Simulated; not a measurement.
Problem. Si2W (MoSi2 or CaC2 type, I4/mmm) is relaxed with PBE (plane waves, PAW). What lattice parameters of the conventional cell result?

Solution. a = 3.229 Å, c = 7.867 Å.

Problem. Give the free coordinates with the occupied sites.

Solution. In one choice of origin and axes:

```csv
atom,site,symmetry,x,y,z
W,2a,4/mmm,0.0000,0.0000,0.0000
Si,4e,4mm,0.0000,0.0000,0.3346
```

Problem. Is it a metal or does it have a gap at this level?

Solution. No gap at this level.

Measured, for comparison: a (Å) 3.214 [temperature not stated; as given in Orest Pavlosiuk, Przemysław Wojciech Swatek, Jian-Ping Wang et al., Physical review. B. (2022), arXiv:2202.05362] against 3.229; c (Å) 7.831 [temperature not stated; as given in Orest Pavlosiuk, Przemysław Wojciech Swatek, Jian-Ping Wang et al., Physical review. B. (2022), arXiv:2202.05362] against 7.867. The calculation is for a static lattice.

The cell was relaxed with PBE under the symmetry of its start. No spin polarisation was allowed. Spin–orbit coupling is left out wherever it is not named.

Potentials: the later of the program's two PAW sets.
